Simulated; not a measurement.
Rock-salt TiN was calculated with r²SCAN+rVV10 (PAW).

Run with plane-wave cutoff 560 eV, 22×22×22 k mesh, Fermi–Dirac smearing 0.05 eV, no spin polarisation, scalar-relativistic PAW data made under PBE.

Cell (relaxed at this level):

Space group Fm-3m (No. 225); a = 4.2249 Å, b = 4.2249 Å, c = 4.2249 Å, α = 90.00°, β = 90.00°, γ = 90.00°

```tsv
atom	site	symmetry	x	y	z
Ti	4a	m-3m	0.0000	0.0000	0.0000
N	4b	m-3m	0.5000	0.5000	0.5000
```
(The calculation used a cell of 2 atoms; values per cell refer to that cell.)

Question: Give the computed bulk modulus B0 and pressure derivative B′ of the bulk modulus.

Answer: 
* **bulk modulus B0**: 300 GPa
* **pressure derivative B′ of the bulk modulus**: 4.2

The run finds no gap.

Measured, for comparison: bulk modulus 288 GPa (temperature not stated, no zero-point or thermal correction; as tabulated in Krasnenko and Brik (2013), arXiv:1306.3139). Computed (rounded) less measured: bulk modulus +4 %. A static lattice is as a rule a little smaller and stiffer than an uncorrected measurement, which narrows the difference in the bulk modulus and would widen misses of the other sign.

Computing time: around 2.5 core-minutes (rough).

The program is a code for electronic structure.
